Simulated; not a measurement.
**Data sheet: GeO₂ (DFT)**

GeO$_{2}$:
```
GeO2
1.0
    4.41246     0.00000     0.00000
    0.00000     4.41246     0.00000
    0.00000     0.00000     2.87074
Ge O
2 4
Direct
  0.50000   0.50000   0.50000
  0.00000   0.00000   0.00000
  0.69397   0.69397   0.00000
  0.30603   0.30603   0.00000
  0.80603   0.19397   0.50000
  0.19397   0.80603   0.50000
```

Space group P4_2/mnm (No. 136), rutile; conventional cell a = 4.412 Å, b = 4.412 Å, c = 2.871 Å, α = 90.00°, β = 90.00°, γ = 90.00°.

Method: r²SCAN (plane waves, PAW). Geometry: relaxed at this level of theory. Other levels are named where they apply.

Cell and energy:

```json
{
  "volume_per_atom": "9.32 Å³",
  "density": "6.22 g/cm³",
  "Formation energy from the elements (no fitted shifts)": "-1.78 eV/atom"
}
```

Electronic structure:

```json
{
 "band_gap": "2.49 eV (direct)",
 "valence_band_maximum": "at Γ",
 "conduction_band_minimum": "at Γ",
 "electron_effective_mass": "0.23, 0.28, 0.28 mₑ (principal values)",
 "Electron effective mass with spin–orbit coupling": "0.23, 0.28, 0.28 mₑ (principal values)",
 "hole_effective_mass": "1.1, 1.1, 1.7 mₑ (principal values)",
 "Hole effective mass with spin–orbit coupling": "1.1, 1.1, 1.7 mₑ (principal values)",
 "HSE06 gap on the r²SCAN cell": "3.72 eV",
 "Gap with spin–orbit coupling": "2.50 eV"
}
```

Mechanics:

```json
{
  "Bulk modulus (Birch–Murnaghan fit)": "239 GPa",
  "Pressure derivative B′": "6.0",
  "Elastic constants (relaxed ions, GPa)": "C11 = 327, C12 = 185, C13 = 180, C33 = 586, C44 = 157, C66 = 261",
  "mechanical_stability": "stable (all eigenvalues of C positive)",
  "hill_bulk_and_shear_moduli": "252 and 148 GPa",
  "Young's modulus": "371 GPa",
  "Poisson's ratio": "0.25",
  "debye_temperature_from_the_elastic_constants": "766 K"
}
```

Dielectric response:

```json
{
 "Electronic dielectric constant ε∞ (DFPT)": "3.91 (xx = yy), 4.23 (zz)",
 "Static dielectric constant ε0 (ions relaxed, cell fixed)": "14.3 (xx = yy), 10.5 (zz)",
 "Born charges (a third of the trace)": "Ge +4.23, O -2.11 e"
}
```

Phonons:

```json
{
 "Highest zone-centre frequency (without LO–TO term)": "855 cm⁻¹",
 "zone_centre_stability": "no imaginary mode at Γ"
}
```

Charges:

```json
{
 "bader_charges": "Ge +2.60, O -1.30 e"
}
```

Measured values beside these (the calculation is for a static lattice, so differences also hold thermal and zero-point effects unless the basis says static lattice):

| quantity | measured | r²SCAN | basis and source |
|---|---|---|---|
| gap (eV) | 4.68 | 2.49 (2.50 with spin–orbit coupling); HSE06 3.72 | direct (forbidden), UV absorption; temperature not stated; as given in Kelsey A. Mengle, Sieun Chae, Emmanouil Kioupakis, Journal of Applied Physics (2019), arXiv:1905.10301 |
| a (Å) | 4.397 | 4.412 | temperature not stated; as given in Shoichiro Saito, Tomoya Ono, Japanese Journal of Applied Physics (2011), arXiv:1008.4998 |
| c (Å) | 2.862 | 2.871 | room temperature; as given in Zenji Hiroi, Progress in Solid State Chemistry (2015), arXiv:1503.02262 |
| C11 (GPa) | 337 | 327 | temperature not stated; as given in Cem Sevik, Ceyhun Bulutay, Journal of Materials Science (2007), arXiv:cond-mat/0610176 |
| C12 (GPa) | 188 | 185 | temperature not stated; as given in Cem Sevik, Ceyhun Bulutay, Journal of Materials Science (2007), arXiv:cond-mat/0610176 |
| C13 (GPa) | 187 | 180 | temperature not stated; as given in Cem Sevik, Ceyhun Bulutay, Journal of Materials Science (2007), arXiv:cond-mat/0610176 |
| C33 (GPa) | 599 | 586 | temperature not stated; as given in Cem Sevik, Ceyhun Bulutay, Journal of Materials Science (2007), arXiv:cond-mat/0610176 |
| C44 (GPa) | 162 | 157 | temperature not stated; as given in Cem Sevik, Ceyhun Bulutay, Journal of Materials Science (2007), arXiv:cond-mat/0610176 |

The r²SCAN relaxation kept the symmetry of its start. The references are the lowest solids computed at this level, not always the standard phases (solids in place of the gases). Spin–orbit coupling is left out wherever it is not named.

Potentials: the earlier of the program's two PAW sets. The files were generated under PBE; for other functionals the program regenerates the frozen cores, and for LDA and PBEsol the local potential too.
